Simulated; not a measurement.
TiO2 (anatase, I4_1/amd), the unnamed program at the PBE level (PAW), all energies at zero smearing, with the estimated change up to a 700 eV cutoff added, with one set of potentials and settings (totals compare only within such a set). Cell of 6 atoms (2 Ti, 4 O): -7277.528 eV.

| element | reference phase | E (eV/atom) |
|---|---|---|
| Ti | P6/mmm, 3 atoms in the cell | -2499.6739 |
| O | C2/m, 4 atoms in the cell, spin-polarised | -565.0000 |

Formation energy per atom, worked out: (-7277.528 − 2×(-2499.6739) − 4×(-565.0000))/6 = -3.030 eV/atom (-292 kJ per mol of atoms), at 0 K, without zero-point energy or fitted corrections.

Measured, for comparison: ΔH_f (eV/atom) -3.24 [room temperature; 298 K; as given in arXiv:1811.08952] against -3.03. The calculation is for a static lattice.

The PBE relaxation kept the symmetry of its start. The run is not spin-polarised. The references are the lowest solids computed at this level, not always the standard phases (solids in place of the gases).

Potentials: the later of the program's two PAW sets.
